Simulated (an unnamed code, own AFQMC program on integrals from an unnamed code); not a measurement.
# AlSiH2 (doublet): quantum Monte Carlo beside coupled cluster at distance Si1–Al2 = 3.312 Å, cc-pVDZ

Aim: compute AlSiH2 (doublet) with auxiliary-field quantum Monte Carlo on the same integrals as coupled cluster, and set the energies side by side.

Computed with the unnamed code, Gaussian basis, and an in-house AFQMC program on its integrals; all values are calculated. Level: cc-pVDZ, frozen cores.

Plan: PBE (unrestricted); r2SCAN (unrestricted); PBE0 (unrestricted); B3LYP (unrestricted); wB97M-V (unrestricted); B2PLYP (unrestricted); CCSD(T) on UHF; CCSDT(Q) on UHF; Phaseless AFQMC, CISD trial on UHF.

### 1 What is computed

The geometry derives from a PBE0/def2-TZVP stationary point (not a proven minimum). One bond is set to the value named and the two fragments are kept rigid.

4 atoms, charge 0, spin multiplicity 2.

Atoms are counted from 1 here; the program's logs count them from 0.

Bond lengths: Al2–H3 1.595 Å, Al2–H4 1.595 Å. Angles: H3–Al2–H4 119.9°.

Coordinates:

```xyz
4
charge 0, multiplicity 2
Si    0.0000    0.0000    1.7106
Al    0.0000    0.0000   -1.6014
H     0.0000   -1.3806   -2.3995
H     0.0000    1.3806   -2.3995
```

### 2 PBE (unrestricted)

The input, in.yaml:

```yaml
crystal:
  periodic: [false, false, false]
  atoms:
    - {symbol: Si, position_ang: [0.000000, 0.000000, 1.710640]}
    - {symbol: Al, position_ang: [0.000000, 0.000000, -1.601360]}
    - {symbol: H, position_ang: [0.000000, -1.380606, -2.399473]}
    - {symbol: H, position_ang: [0.000000, 1.380606, -2.399473]}
basis:
  gaussian: {orbitals: cc-pVDZ}
magnetization: {spin_polarized: true, initial_magnetization: 1}
hamiltonian: {xc: {name: PBE}}
output: {orbitals: {seedname: orbitals}}
```

Run with:

```bash
$ dft run in.yaml --threads 1 --pin off --events-out ev --progress --plain --max-ram 1382MiB
```

The program printed:

```text
Functional definition: PBE
  name "PBE"
  cite "Perdew, Burke & Ernzerhof, Phys. Rev. Lett. 77, 3865 (1996) doi:10.1103/PhysRevLett.77.3865"
  parent pbe
  parameter kappa = 0.804
  parameter beta = 0.06672455060314922
  exchange = pbe_x(kappa = kappa, mu = beta*pi^2/3)
  correlation = pbe_c(beta = beta)
451 factors; integrals over basis functions are off by at most 1.0e-3 eV
mean field evaluation 1: about -14493.7694 eV, gradient 1.0e1 eV
mean field evaluation 2: about -14477.7562 eV, gradient 3.6e1 eV
mean field evaluation 4: about -14494.8484 eV, gradient 2.6e0 eV
mean field evaluation 8: about -14494.9442 eV, gradient 8.8e-2 eV
mean field evaluation 16: about -14494.9443 eV, gradient 7.6e-5 eV
mean field evaluation 32: about -14494.9470 eV, gradient 1.7e-5 eV
mean field evaluation 64: about -14493.0649 eV, gradient 2.8e-4 eV
mean field evaluation 96: about -14494.9389 eV, gradient 3.2e-1 eV
mean field evaluation 128: about -14494.7221 eV, gradient 2.7e0 eV
mean field evaluation 160: about -14494.8386 eV, gradient 1.0e0 eV
mean field -14494.94698350 eV, -532.6794766158 hartree, gradient 2.0e-6 eV, S^2 0.855925; 21 other end points of the search recorded, 0 dependent functions left out
reference -14494.94702189 eV, -532.6794780264 hartree; 15, 14 occupied and 31, 32 virtual orbitals, 451 factors
Total energy: -14494.94702189 eV, -532.6794780264 hartree
```

Run time: 5.5 s. Hardware: 1 thread of Intel Xeon 6975P-C (Granite Rapids), shared host.

From the report: ⟨S²⟩ of the determinant 0.856 (pure doublet: 0.75).

### 3 r2SCAN (unrestricted)

Changes to in.yaml since step 2:

```diff
@@ -10,3 +10,2 @@
 magnetization: {spin_polarized: true, initial_magnetization: 1}
-hamiltonian: {xc: {name: PBE}}
-output: {orbitals: {seedname: orbitals}}
+hamiltonian: {xc: {name: r2SCAN}}
```

Same command.

The program printed:

```text
Functional definition: r2SCAN
  name "r2SCAN"
  cite "Furness, Kaplan, Ning, Perdew & Sun, J. Phys. Chem. Lett. 11, 8208 (2020) doi:10.1021/acs.jpclett.0c02405"
  cite "Furness, Kaplan, Ning, Perdew & Sun, J. Phys. Chem. Lett. 11, 9248 (2020) doi:10.1021/acs.jpclett.0c03077"
  parent r2scan
  parameter k0 = 0.174
  parameter k1 = 0.065
  parameter a1 = 4.9479
  exchange = r2scan_x(k0 = k0, k1 = k1, a1 = a1)
  correlation = r2scan_c
451 factors; integrals over basis functions are off by at most 1.0e-3 eV
mean field evaluation 1: about -14500.2469 eV, gradient 8.5e0 eV
mean field evaluation 2: about -14498.8420 eV, gradient 1.2e1 eV
mean field evaluation 4: about -14501.1229 eV, gradient 1.2e0 eV
mean field evaluation 8: about -14501.1413 eV, gradient 5.5e-2 eV
mean field evaluation 16: about -14501.1417 eV, gradient 3.2e-5 eV
mean field evaluation 32: about -14501.1777 eV, gradient 4.7e-6 eV
mean field evaluation 64: about -14500.6783 eV, gradient 3.0e-4 eV
mean field evaluation 96: about -14500.7341 eV, gradient 5.5e-1 eV
mean field evaluation 128: about -14500.8177 eV, gradient 3.4e0 eV
mean field evaluation 160: about -14500.5400 eV, gradient 8.3e-2 eV
mean field -14501.17773643 eV, -532.9084525626 hartree, gradient 4.6e-6 eV, S^2 1.078841; 21 other end points of the search recorded, 0 dependent functions left out
reference -14501.17775124 eV, -532.9084531067 hartree; 15, 14 occupied and 31, 32 virtual orbitals, 451 factors
Total energy: -14501.17775124 eV, -532.9084531067 hartree
```

It took 15 s on 1 thread of Intel Xeon 6975P-C (Granite Rapids), shared host.

From the report: ⟨S²⟩ of the determinant 1.079 (pure doublet: 0.75).

### 4 PBE0 (unrestricted)

Changes to in.yaml since step 3:

```diff
@@ -10,2 +10,3 @@
 magnetization: {spin_polarized: true, initial_magnetization: 1}
-hamiltonian: {xc: {name: r2SCAN}}
+hamiltonian: {xc: {name: PBE0}}
+output: {orbitals: {seedname: orbitals}}
```

Same command.

The program printed:

```text
Functional definition: PBE0
  name "PBE0"
  cite "Adamo & Barone, J. Chem. Phys. 110, 6158 (1999) doi:10.1063/1.478522"
  cite "Perdew, Burke & Ernzerhof, Phys. Rev. Lett. 77, 3865 (1996) doi:10.1103/PhysRevLett.77.3865"
  parent pbe
  parameter a = 0.25
  parameter kappa = 0.804
  parameter beta = 0.06672455060314922
  exchange = (1 - a)*pbe_x(kappa = kappa, mu = beta*pi^2/3) + a*exact_x
  correlation = pbe_c(beta = beta)
451 factors; integrals over basis functions are off by at most 1.0e-3 eV
mean field evaluation 1: about -14495.4948 eV, gradient 7.7e0 eV
mean field evaluation 2: about -14495.4346 eV, gradient 7.4e0 eV
mean field evaluation 4: about -14496.2844 eV, gradient 4.0e-1 eV
mean field evaluation 8: about -14496.3078 eV, gradient 6.6e-2 eV
mean field evaluation 16: about -14496.3086 eV, gradient 4.7e-4 eV
mean field evaluation 32: about -14496.3095 eV, gradient 3.1e-5 eV
mean field evaluation 64: about -14495.5027 eV, gradient 2.9e0 eV
mean field -14496.30949068 eV, -532.7295478311 hartree, gradient 1.7e-6 eV, S^2 0.821059; 7 other end points of the search recorded, 0 dependent functions left out
reference -14496.30951943 eV, -532.7295488875 hartree; 15, 14 occupied and 31, 32 virtual orbitals, 451 factors
Total energy: -14496.30951943 eV, -532.7295488875 hartree
```

It took 2.9 s on 1 thread of Intel Xeon 6975P-C (Granite Rapids), shared host.

From the report: ⟨S²⟩ of the determinant 0.821 (pure doublet: 0.75).

### 5 B3LYP (unrestricted)

Changes to in.yaml since step 4:

```diff
@@ -10,3 +10,2 @@
 magnetization: {spin_polarized: true, initial_magnetization: 1}
-hamiltonian: {xc: {name: PBE0}}
-output: {orbitals: {seedname: orbitals}}
+hamiltonian: {xc: {name: B3LYP}}
```

Same command.

The program printed:

```text
Functional definition: B3LYP
  name "B3LYP"
  cite "Stephens, Devlin, Chabalowski & Frisch, J. Phys. Chem. 98, 11623 (1994) doi:10.1021/j100096a001"
  cite "Becke, Phys. Rev. A 38, 3098 (1988) doi:10.1103/PhysRevA.38.3098"
  cite "Lee, Yang & Parr, Phys. Rev. B 37, 785 (1988) doi:10.1103/PhysRevB.37.785"
  cite "Vosko, Wilk & Nusair, Can. J. Phys. 58, 1200 (1980) doi:10.1139/p80-159"
  parameter a0 = 0.2
  parameter ax = 0.72
  parameter ac = 0.81
  exchange = (1 - a0 - ax)*slater_x + ax*b88_x + a0*exact_x
  correlation = (1 - ac)*vwn_rpa_c + ac*lyp_c
451 factors; integrals over basis functions are off by at most 1.0e-3 eV
mean field evaluation 1: about -14503.1535 eV, gradient 8.6e0 eV
mean field evaluation 2: about -14502.9093 eV, gradient 8.6e0 eV
mean field evaluation 4: about -14504.0694 eV, gradient 5.0e-1 eV
mean field evaluation 8: about -14504.0890 eV, gradient 4.9e-2 eV
mean field evaluation 16: about -14504.0894 eV, gradient 3.3e-4 eV
mean field evaluation 32: about -14504.0215 eV, gradient 1.9e-6 eV
mean field -14504.08939747 eV, -533.0154541323 hartree, gradient 5.7e-6 eV, S^2 0.759621; 7 other end points of the search recorded, 0 dependent functions left out
reference -14504.08963183 eV, -533.0154627448 hartree; 15, 14 occupied and 31, 32 virtual orbitals, 451 factors
Total energy: -14504.08963183 eV, -533.0154627448 hartree
```

It took 3.8 s on 1 thread of Intel Xeon 6975P-C (Granite Rapids), shared host.

From the report: ⟨S²⟩ of the determinant 0.760 (pure doublet: 0.75).

### 6 wB97M-V (unrestricted)

Changes to in.yaml since step 5:

```diff
@@ -10,2 +10,3 @@
 magnetization: {spin_polarized: true, initial_magnetization: 1}
-hamiltonian: {xc: {name: B3LYP}}
+hamiltonian: {xc: {name: wB97M-V}}
+output: {orbitals: {seedname: orbitals}}
```

Same command.

The program printed:

```text
Functional definition: wB97M-V
  name "wB97M-V"
  cite "Mardirossian & Head-Gordon, J. Chem. Phys. 144, 214110 (2016) doi:10.1063/1.4952647"
  cite "Becke, J. Chem. Phys. 107, 8554 (1997) doi:10.1063/1.475007"
  cite "Vydrov & Van Voorhis, J. Chem. Phys. 133, 244103 (2010) doi:10.1063/1.3521275"
  # Of w^i u^j: cxij and so on, Table III.
  parameter omega = 0.3/bohr
  parameter cx = 0.15
  parameter cx01 = 1.007
  parameter cx10 = 0.259
  parameter css00 = 0.443
  parameter css04 = -1.437
  parameter css10 = -4.535
  parameter css20 = -3.390
  parameter css43 = 4.278
  parameter cos00 = 1.000
  parameter cos10 = 1.358
  parameter cos20 = 2.924
  parameter cos21 = -8.812
  parameter cos60 = -1.390
  parameter cos61 = 9.142
  parameter b = 6.0
  parameter c = 0.01
  gx(w, u) = 1 - cx + cx01*u + cx10*w
  gss(w, u) = css00 + css04*u^4 + css10*w + css20*w^2 + css43*w^4*u^3
  gos(w, u) = cos00 + cos10*w + (cos20 + cos21*u)*w^2 + (cos60 + cos61*u)*w^6
  exchange = spin_sum(e_x_unif_sr(omega)*gx(b97_w, b97_u_x)) + cx*exact_x_sr(omega) + exact_x_lr(omega)
  correlation = spin_sum(e_c_pw_mod_same_spin*gss(b97_w, b97_u_same))
      + integral(e_c_pw_mod_opposite_spin*gos(b97_w_opposite, b97_u_opposite)) + vv10(b, c)
451 factors; integrals over basis functions are off by at most 1.0e-3 eV
169 factors; integrals over basis functions are off by at most 1.4e-5 eV
mean field evaluation 1: about -14500.8021 eV, gradient 6.8e0 eV
mean field evaluation 2: about -14501.3963 eV, gradient 3.0e0 eV
mean field evaluation 4: about -14501.5016 eV, gradient 7.3e-1 eV
mean field evaluation 8: about -14501.5316 eV, gradient 1.5e-1 eV
mean field evaluation 16: about -14501.5354 eV, gradient 9.6e-4 eV
mean field evaluation 32: about -14501.5342 eV, gradient 4.8e-2 eV
mean field -14501.53544670 eV, -532.9215981723 hartree, gradient 5.2e-6 eV, S^2 0.772164; 4 other end points of the search recorded, 0 dependent functions left out
reference -14501.53549150 eV, -532.9215998187 hartree; 15, 14 occupied and 31, 32 virtual orbitals, 451 factors
Total energy: -14501.53549150 eV, -532.9215998187 hartree
```

It took 7.5 s on 1 thread of Intel Xeon 6975P-C (Granite Rapids), shared host.

From the report: ⟨S²⟩ of the determinant 0.772 (pure doublet: 0.75).

### 7 B2PLYP (unrestricted)

Changes to in.yaml since step 6:

```diff
@@ -10,3 +10,3 @@
 magnetization: {spin_polarized: true, initial_magnetization: 1}
-hamiltonian: {xc: {name: wB97M-V}}
-output: {orbitals: {seedname: orbitals}}
+hamiltonian: {xc: {name: B2PLYP}}
+correlation: {electrons: outside_noble_gas}
```

Launched as before.

The program printed:

```text
Functional definition: B2PLYP
  name "B2PLYP"
  cite "Grimme, J. Chem. Phys. 124, 034108 (2006) doi:10.1063/1.2148954"
  cite "Becke, Phys. Rev. A 38, 3098 (1988) doi:10.1103/PhysRevA.38.3098"
  cite "Lee, Yang & Parr, Phys. Rev. B 37, 785 (1988) doi:10.1103/PhysRevB.37.785"
  parameter a = 0.53
  parameter c = 0.27
  exchange = (1 - a)*b88_x + a*exact_x
  correlation = (1 - c)*lyp_c + c*(mp2_os + mp2_ss)
451 factors; integrals over basis functions are off by at most 1.0e-3 eV
mean field evaluation 1: about -14494.0925 eV, gradient 6.9e0 eV
mean field evaluation 2: about -14494.0926 eV, gradient 6.9e0 eV
mean field evaluation 4: about -14494.8521 eV, gradient 9.5e-1 eV
mean field evaluation 8: about -14494.8741 eV, gradient 1.1e-1 eV
mean field evaluation 16: about -14494.8792 eV, gradient 7.0e-4 eV
mean field evaluation 32: about -14494.8785 eV, gradient 2.5e-2 eV
mean field evaluation 64: about -14494.8773 eV, gradient 1.5e-1 eV
mean field -14494.87916141 eV, -532.6769841998 hartree, gradient 4.9e-6 eV, S^2 0.797628; 6 other end points of the search recorded, 0 dependent functions left out
10 core orbitals not correlated: weight in the atoms' cores, before any rotation towards them, 1.000 or more for the frozen orbitals, at most 0.000 for the correlated occupied ones
reference -14494.87930990 eV, -532.6769896568 hartree; 5, 4 occupied and 31, 32 virtual orbitals, 451 factors
second order -4.37126447 eV of doubles, -0.00000000 eV of singles
Total energy: -14496.05955131 eV, -532.7203627285 hartree
```

It took 3.2 s on 1 thread of Intel Xeon 6975P-C (Granite Rapids), shared host.

From the report: ⟨S²⟩ of the determinant 0.798 (pure doublet: 0.75).

### 8 CCSD(T) on UHF

Changes to in.yaml since step 7:

```diff
@@ -10,3 +10,2 @@
 magnetization: {spin_polarized: true, initial_magnetization: 1}
-hamiltonian: {xc: {name: B2PLYP}}
-correlation: {electrons: outside_noble_gas}
+correlation: {method: ccsd_t, electrons: outside_noble_gas, hamiltonian_folder: ham}
```

Same command.

The program printed:

```text
Functional definition: HF
  name "HF"
  cite "Fock, Z. Phys. 61, 126 (1930) doi:10.1007/BF01340294"
  parent pbe
  exchange = exact_x
  correlation = 0
451 factors; integrals over basis functions are off by at most 1.0e-3 eV
mean field evaluation 1: about -14472.1787 eV, gradient 7.5e0 eV
mean field evaluation 2: about -14472.1801 eV, gradient 7.5e0 eV
mean field evaluation 4: about -14473.3207 eV, gradient 1.0e0 eV
mean field evaluation 8: about -14473.3599 eV, gradient 2.9e-1 eV
mean field evaluation 16: about -14473.4671 eV, gradient 1.5e-4 eV
mean field evaluation 32: about -14473.4831 eV, gradient 7.9e-8 eV
mean field evaluation 64: about -14473.3295 eV, gradient 3.5e-6 eV
mean field evaluation 96: about -14473.4335 eV, gradient 1.1e0 eV
mean field evaluation 128: about -14471.8840 eV, gradient 8.8e-1 eV
mean field evaluation 160: about -14473.4567 eV, gradient 4.2e-1 eV
mean field evaluation 192: about -14473.4125 eV, gradient 1.1e0 eV
mean field evaluation 224: about -14472.0352 eV, gradient 9.2e-1 eV
mean field evaluation 256: about -14473.4808 eV, gradient 3.4e-1 eV
mean field evaluation 288: about -14473.4192 eV, gradient 9.7e-4 eV
mean field evaluation 320: about -14473.4831 eV, gradient 2.0e-8 eV
mean field evaluation 352: about -14469.9696 eV, gradient 6.8e0 eV
mean field evaluation 384: about -14473.2834 eV, gradient 9.4e-1 eV
mean field evaluation 416: about -14471.8935 eV, gradient 2.0e-1 eV
mean field evaluation 448: about -14471.8979 eV, gradient 7.5e-1 eV
mean field evaluation 480: about -14471.8704 eV, gradient 1.3e0 eV
mean field evaluation 512: about -14471.8572 eV, gradient 1.4e0 eV
mean field evaluation 544: about -14473.0776 eV, gradient 4.9e-4 eV
mean field evaluation 576: about -14473.3583 eV, gradient 1.6e-1 eV
mean field evaluation 608: about -14473.3621 eV, gradient 1.7e-1 eV
mean field evaluation 640: about -14473.3463 eV, gradient 1.0e-1 eV
mean field evaluation 672: about -14473.3618 eV, gradient 1.6e-1 eV
mean field evaluation 704: about -14473.3621 eV, gradient 1.7e-1 eV
mean field evaluation 736: about -14471.7118 eV, gradient 1.8e-2 eV
mean field evaluation 768: about -14470.6389 eV, gradient 5.7e0 eV
mean field evaluation 800: about -14471.6593 eV, gradient 1.2e-3 eV
mean field evaluation 832: about -14471.2285 eV, gradient 1.0e-1 eV
mean field evaluation 864: about -14471.6628 eV, gradient 6.6e-1 eV
mean field evaluation 896: about -14470.2303 eV, gradient 3.8e0 eV
mean field evaluation 928: about -14470.0497 eV, gradient 3.4e0 eV
mean field evaluation 960: about -14469.3690 eV, gradient 8.4e0 eV
mean field evaluation 992: about -14473.3021 eV, gradient 4.2e-2 eV
mean field evaluation 1024: about -14473.0595 eV, gradient 1.4e-4 eV
mean field evaluation 1056: about -14471.6143 eV, gradient 4.3e-2 eV
mean field evaluation 1088: about -14471.2295 eV, gradient 1.2e-3 eV
mean field evaluation 1120: about -14470.3359 eV, gradient 3.1e-4 eV
mean field evaluation 1152: about -14470.8201 eV, gradient 1.3e0 eV
mean field evaluation 1184: about -14469.6772 eV, gradient 2.2e-1 eV
mean field evaluation 1216: about -14469.6779 eV, gradient 2.9e0 eV
mean field evaluation 1248: about -14473.4663 eV, gradient 1.6e-2 eV
mean field evaluation 1280: about -14471.8970 eV, gradient 4.3e-3 eV
mean field evaluation 1312: about -14471.9989 eV, gradient 8.1e-1 eV
mean field evaluation 1344: about -14471.8573 eV, gradient 1.3e0 eV
mean field evaluation 1376: about -14471.8569 eV, gradient 1.3e0 eV
mean field evaluation 1408: about -14473.2761 eV, gradient 1.8e-2 eV
mean field evaluation 1440: about -14473.3292 eV, gradient 1.7e-2 eV
mean field -14473.48311889 eV, -531.8906941402 hartree, gradient 2.0e-8 eV, S^2 1.283578; 44 other end points of the search recorded, 0 dependent functions left out
determinant -14473.48311889 eV, -531.8906941402 hartree, with singles and doubles -14477.79389793 eV, -532.0491123478 hartree
determinant -14473.46707617 eV, -531.8901045808 hartree, with singles and doubles -14477.84630750 eV, -532.0510383640 hartree
determinant -14473.45714268 eV, -531.8897395319 hartree, with singles and doubles -14477.71153177 eV, -532.0460854473 hartree
determinant -14473.41917789 eV, -531.8883443516 hartree, with singles and doubles -14477.78959501 eV, -532.0489542183 hartree
determinant -14473.30177885 eV, -531.8840300166 hartree, with singles and doubles -14477.20200969 eV, -532.0273608562 hartree
determinant -14473.27636614 eV, -531.8830961166 hartree, with singles and doubles -14477.78151151 eV, -532.0486571552 hartree
determinant -14473.07758669 eV, -531.8757911066 hartree, with singles and doubles -14477.02900350 eV, -532.0210029959 hartree
determinant -14473.05951595 eV, -531.8751270190 hartree, with singles and doubles -14477.01910437 eV, -532.0206392096 hartree
determinant -14471.89700524 eV, -531.8324055385 hartree, with singles and doubles -14476.35561986 eV, -531.9962566036 hartree
determinant -14471.71182073 eV, -531.8256001331 hartree, with singles and doubles -14476.12286340 eV, -531.9877029616 hartree
determinant -14471.70397124 eV, -531.8253116697 hartree, with singles and doubles -14476.09097832 eV, -531.9865312065 hartree
determinant -14471.65933379 eV, -531.8236712737 hartree, with singles and doubles -14475.58439108 eV, -531.9679144688 hartree
determinant -14471.61318775 eV, -531.8219754381 hartree, with singles and doubles -14475.53153420 eV, -531.9659720141 hartree
determinant -14471.22950909 eV, -531.8078755075 hartree, with singles and doubles -14475.25244704 eV, -531.9557157500 hartree
determinant -14470.99967379 eV, -531.7994292158 hartree, with singles and doubles -14475.13209359 eV, -531.9512928426 hartree
determinant -14470.85211140 eV, -531.7940063980 hartree, with singles and doubles -14475.35972109 eV, -531.9596579990 hartree
determinant -14470.76016707 eV, -531.7906275065 hartree, with singles and doubles -14475.10801443 eV, -531.9504079497 hartree
determinant -14470.75602560 eV, -531.7904753101 hartree, with singles and doubles -14475.33524636 eV, -531.9587585689 hartree
determinant -14470.42553977 eV, -531.7783301799 hartree, with singles and doubles -14474.52501139 eV, -531.9289829831 hartree
determinant -14470.33588642 eV, -531.7750354800 hartree, with singles and doubles -14475.13622179 eV, -531.9514445511 hartree
determinant -14470.27228964 eV, -531.7726983413 hartree, with singles and doubles -14474.89891530 eV, -531.9427236984 hartree
determinant -14473.48311889 eV, -531.8906941402 hartree, with singles and doubles -14477.84730996 eV, -532.0510752038 hartree
determinant -14473.46707617 eV, -531.8901045808 hartree, with singles and doubles -14477.85031977 eV, -532.0511858123 hartree
determinant -14473.45714268 eV, -531.8897395319 hartree, with singles and doubles -14477.78650926 eV, -532.0488408190 hartree
determinant -14473.41917789 eV, -531.8883443516 hartree, with singles and doubles -14477.79334087 eV, -532.0490918762 hartree
determinant -14473.27636614 eV, -531.8830961166 hartree, with singles and doubles -14477.78336754 eV, -532.0487253630 hartree
10 core orbitals not correlated: weight in the atoms' cores, before any rotation towards them, 1.000 or more for the frozen orbitals, at most 0.000 for the correlated occupied ones
reference -14473.46707617 eV, -531.8901045808 hartree; 5, 4 occupied and 31, 32 virtual orbitals, 451 factors
second order -3.12103217 eV of doubles, -0.00000000 eV of singles
cycle   1  -4.38324611 eV  change   -2.5e-6 eV  update   1.8e-6
perturbative correction -0.13383368 eV, -0.0049182970 hartree
Total energy: -14477.98415596 eV, -532.0561042012 hartree
```

It took 12 s on 1 thread of Intel Xeon 6975P-C (Granite Rapids), shared host.

From the report: ⟨S²⟩ of the determinant 1.117 (pure doublet: 0.75); correlation -4.5171 eV; T1 0.059; largest double amplitude 0.18.

This run also writes the integrals to the folder ham.

[end of part 1 of 2]
